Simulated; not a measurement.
TiAl3 in space group I4/mmm (No. 139; Al on 2b, Al on 4d, Ti on 2a), PBE (plane waves, PAW), all energies at zero smearing, with the estimated change up to a 700 eV cutoff added, with one set of potentials and settings (totals compare only within such a set). Cell of 4 atoms (3 Al, 1 Ti): -4113.765 eV.

```csv
element,reference phase,E (eV/atom)
Al,"Fm-3m, 1 atoms in the cell",-537.5049
Ti,"P6/mmm, 3 atoms in the cell",-2499.6739
```

Formation energy per atom, worked out: (-4113.765 − 3×(-537.5049) − 1×(-2499.6739))/4 = -0.394 eV/atom (-38 kJ per mol of atoms), at 0 K, without zero-point energy or fitted corrections.

Measured, for comparison: ΔH_f (eV/atom) -0.38 [room temperature; 298 K; as given in Amanda Wang, Ryan Kingsbury, Matthew McDermott et al., Scientific Reports (2021), doi:10.1038/s41598-021-94550-5] against -0.39. The calculation is for a static lattice.

The PBE relaxation kept the symmetry of its start. No spin polarisation was allowed. The references are the lowest solids computed at this level, not always the standard phases.

Potentials: the later of the program's two PAW sets.
